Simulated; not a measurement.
# CH₆SSi: one molecule under many settings, part 2 of 2

Gaussian basis; the settings change from run to run.

## Step 9: CAM-B3LYP/def2-TZVP

Set apart from the defaults: density fitting with def2-universal-jkfit, D4 dispersion.

Input file in.yaml:

```yaml
crystal:
  periodic: [false, false, false]
  atoms:
    - {symbol: Si, position_ang: [-0.839748, 0.228511, -0.626421]}
    - {symbol: C, position_ang: [0.918364, -0.079653, -0.043612]}
    - {symbol: S, position_ang: [0.946827, -1.021893, 1.505125]}
    - {symbol: H, position_ang: [-1.512076, -1.065044, -0.902985]}
    - {symbol: H, position_ang: [-0.846529, 1.064995, -1.858806]}
    - {symbol: H, position_ang: [-1.580470, 0.948520, 0.444017]}
    - {symbol: H, position_ang: [1.436903, -0.706787, -0.773284]}
    - {symbol: H, position_ang: [1.491238, 0.844787, 0.054428]}
    - {symbol: H, position_ang: [0.073990, -0.259736, 2.184437]}
basis:
  gaussian: {orbitals: def2-TZVP, fitting: {mean_field: def2-universal-jkfit}}
hamiltonian: {xc: {name: CAM-B3LYP}, dispersion: d4}
output: {forces: true}
```

The run is started by

```sh
$ dft run in.yaml --threads 2 --pin off --events-out ev --progress --plain --max-ram 4352MiB
```

Output:

```text
Functional definition: CAM-B3LYP
  name "CAM-B3LYP"
  cite "Yanai, Tew & Handy, Chem. Phys. Lett. 393, 51 (2004) doi:10.1016/j.cplett.2004.06.011"
  cite "Iikura, Tsuneda, Yanai & Hirao, J. Chem. Phys. 115, 3540 (2001) doi:10.1063/1.1383587"
  cite "Becke, Phys. Rev. A 38, 3098 (1988) doi:10.1103/PhysRevA.38.3098"
  cite "Lee, Yang & Parr, Phys. Rev. B 37, 785 (1988) doi:10.1103/PhysRevB.37.785"
  cite "Vosko, Wilk & Nusair, Can. J. Phys. 58, 1200 (1980) doi:10.1139/p80-159"
  parameter alpha = 0.19
  parameter beta = 0.46
  parameter omega = 0.33/bohr
  parameter ac = 0.81
  # Exact exchange under (alpha + beta erf(omega r))/r, Becke's under what is left of 1/r.
  exchange = (1 - alpha - beta)*b88_x + beta*b88_x_sr(omega) + alpha*exact_x + beta*exact_x_lr(omega)
  correlation = (1 - ac)*vwn5_c + ac*lyp_c
439 factors; integrals over basis functions are off by at most 6.2e-1 eV
439 factors; integrals over basis functions are off by at most 1.7e-6 eV
mean field evaluation 1: about -19845.7556 eV, gradient 3.5e1 eV
mean field evaluation 2: about -19845.6340 eV, gradient 3.4e1 eV
mean field evaluation 4: about -19848.4312 eV, gradient 8.5e-1 eV
mean field evaluation 8: about -19848.4342 eV, gradient 8.0e-3 eV
mean field -19848.43422366 eV, -729.4165039676 hartree, gradient 2.7e-5 eV, S^2 0.000000; 0 other end points of the search recorded, 0 dependent functions left out
the calculation of the forces begins
reference -19848.43434908 eV, -729.4165085767 hartree; 21, 21 occupied and 120, 120 virtual orbitals, 439 factors
Total energy: -19848.58612266 eV, -729.4220861528 hartree
Atom 0 at    -0.839748     0.228511    -0.626421 Å, force    -0.071895     0.041787    -0.053594 eV/Å
Atom 1 at     0.918364    -0.079653    -0.043612 Å, force    -0.015068     0.034904    -0.125770 eV/Å
Atom 2 at     0.946827    -1.021893     1.505125 Å, force    -0.033093     0.027357     0.123398 eV/Å
Atom 3 at    -1.512076    -1.065044    -0.902985 Å, force     0.062574     0.120358     0.024261 eV/Å
Atom 4 at    -0.846529     1.064995    -1.858806 Å, force     0.005416    -0.080761     0.114977 eV/Å
Atom 5 at    -1.580470     0.948520     0.444017 Å, force     0.066693    -0.067433    -0.099584 eV/Å
Atom 6 at     1.436903    -0.706787    -0.773284 Å, force    -0.032702     0.062064     0.049458 eV/Å
Atom 7 at     1.491238     0.844787     0.054428 Å, force    -0.047346    -0.075968    -0.009726 eV/Å
Atom 8 at     0.073990    -0.259736     2.184437 Å, force     0.065420    -0.062309    -0.023419 eV/Å
Dipole moment:     0.003900     0.197492    -0.139120 e Å
```

Wall time 2.4 s (2 threads of Arm Neoverse V1, shared host).

Largest force 0.141 eV/Å, dipole 1.16 D.

## Step 10: wPBEh/def2-SVP

Set apart from the defaults: charge -1, multiplicity 2.

Edit in.yaml of step 9 so:

```diff
@@ -13,4 +13,6 @@
 basis:
-  gaussian: {orbitals: def2-TZVP, fitting: {mean_field: def2-universal-jkfit}}
-hamiltonian: {xc: {name: CAM-B3LYP}, dispersion: d4}
+  gaussian: {orbitals: def2-SVP}
+total_charge: -1
+magnetization: {spin_polarized: true, initial_magnetization: 1}
+hamiltonian: {xc: {name: wPBEh}}
 output: {forces: true}
```

The command is unchanged.

Output:

```text
Functional definition: wPBEh
  name "wPBEh"
  cite "Heyd, Scuseria & Ernzerhof, J. Chem. Phys. 118, 8207 (2003) doi:10.1063/1.1564060"
  cite "Krukau, Vydrov, Izmaylov & Scuseria, J. Chem. Phys. 125, 224106 (2006) doi:10.1063/1.2404663"
  cite "Heyd & Scuseria, J. Chem. Phys. 120, 7274 (2004) doi:10.1063/1.1668634"
  cite "Ernzerhof & Perdew, J. Chem. Phys. 109, 3313 (1998) doi:10.1063/1.476928"
  cite "Perdew, Burke & Ernzerhof, Phys. Rev. Lett. 77, 3865 (1996) doi:10.1103/PhysRevLett.77.3865"
  parent pbe
  parameter a = 0.25
  parameter omega = 0.11/bohr
  exchange = wpbe_x - a*pbe_x_sr(omega) + a*exact_x_sr(omega)
  correlation = pbe_c
784 factors; integrals over basis functions are off by at most 1.2e-3 eV
82 factors; integrals over basis functions are off by at most 7.5e-7 eV
mean field evaluation 1: about -19829.5580 eV, gradient 1.6e1 eV
mean field evaluation 2: about -19828.1434 eV, gradient 2.1e1 eV
mean field evaluation 4: about -19831.0599 eV, gradient 5.7e-1 eV
mean field evaluation 8: about -19831.1524 eV, gradient 1.6e-1 eV
mean field evaluation 16: about -19831.1526 eV, gradient 5.9e-4 eV
mean field -19831.15258419 eV, -728.7814154308 hartree, gradient 7.5e-5 eV, S^2 0.752742; 3 other end points of the search recorded, 0 dependent functions left out
the calculation of the forces begins
reference -19831.15262327 eV, -728.7814168672 hartree; 22, 21 occupied and 58, 59 virtual orbitals, 784 factors
Total energy: -19831.15262327 eV, -728.7814168672 hartree
Atom 0 at    -0.839748     0.228511    -0.626421 Å, force    -0.751229     0.475603    -0.566904 eV/Å
Atom 1 at     0.918364    -0.079653    -0.043612 Å, force    -0.202883     0.150691    -0.034733 eV/Å
Atom 2 at     0.946827    -1.021893     1.505125 Å, force     1.523621    -2.228273     0.506621 eV/Å
Atom 3 at    -1.512076    -1.065044    -0.902985 Å, force     0.063389    -0.550239    -0.123956 eV/Å
Atom 4 at    -0.846529     1.064995    -1.858806 Å, force     0.004251     0.195073    -0.335701 eV/Å
Atom 5 at    -1.580470     0.948520     0.444017 Å, force     0.012056     0.235425     0.541041 eV/Å
Atom 6 at     1.436903    -0.706787    -0.773284 Å, force     0.146024    -0.293065    -0.188859 eV/Å
Atom 7 at     1.491238     0.844787     0.054428 Å, force     0.268348     0.694119     0.005149 eV/Å
Atom 8 at     0.073990    -0.259736     2.184437 Å, force    -1.063576     1.320667     0.197343 eV/Å
Dipole moment:     0.227064    -0.051110     0.134375 e Å
```

It took 4 s on 2 threads of Arm Neoverse V1, shared host.

Largest force 2.747 eV/Å, ⟨S²⟩ 0.753.

## Step 11: All runs side by side

| level | charge | multiplicity | geometry | functions | energy (eV) | time |
| --- | --- | --- | --- | --- | --- | --- |
| SPW92/cc-pVDZ | 0 | 3 | relaxed | 80 | -19761.950 | 4.1 s |
| CCSD/def2-SVP | 0 | 1 | relaxed | 80 | -19810.015 | 1.2 s |
| B3LYP/6-31G | 0 | 1 | relaxed | 47 | -19845.627 | 1.3 s |
| PBE/def2-TZVP | 0 | 1 | relaxed | 141 | -19838.322 | 2.5 s |
| r2SCANh/STO-3G | 0 | 1 | shaken | 29 | -19617.583 | 3.5 s |
| BCCD(T)/6-31++G** | 0 | 1 | relaxed | 101 | -19816.051 | 5 s |
| HSE06/aug-cc-pVTZ | 1 | 2 | relaxed | 284 | -19830.780 | 47 s |
| CAM-B3LYP/def2-TZVP | 0 | 1 | relaxed | 141 | -19848.586 | 2.4 s |
| wPBEh/def2-SVP | -1 | 2 | relaxed | 80 | -19831.153 | 4 s |

## Step 12: What came out

This closing draws on all 2 parts.

| quantity | value |
| --- | --- |
| runs | 9 |
| quickest | CCSD/def2-SVP, 1.2 s |
| slowest | HSE06/aug-cc-pVTZ, 47 s |
| spread of total energies, same state and geometry | 38.6 eV |
| dipole, same state and geometry | 1.16 to 1.61 D |

HSE06/aug-cc-pVTZ took 37 times as long as CCSD/def2-SVP. The jobs differ in tasks and options as well as level. The totals spread over 39 eV; they can't be compared across methods or bases. At the PBE0-D4/def2-TZVP geometry and in the same state, runs without warnings or point charges leave forces up to 2.01 eV/Å (B3LYP/6-31G), against 21.4 eV/Å where the atoms were moved.
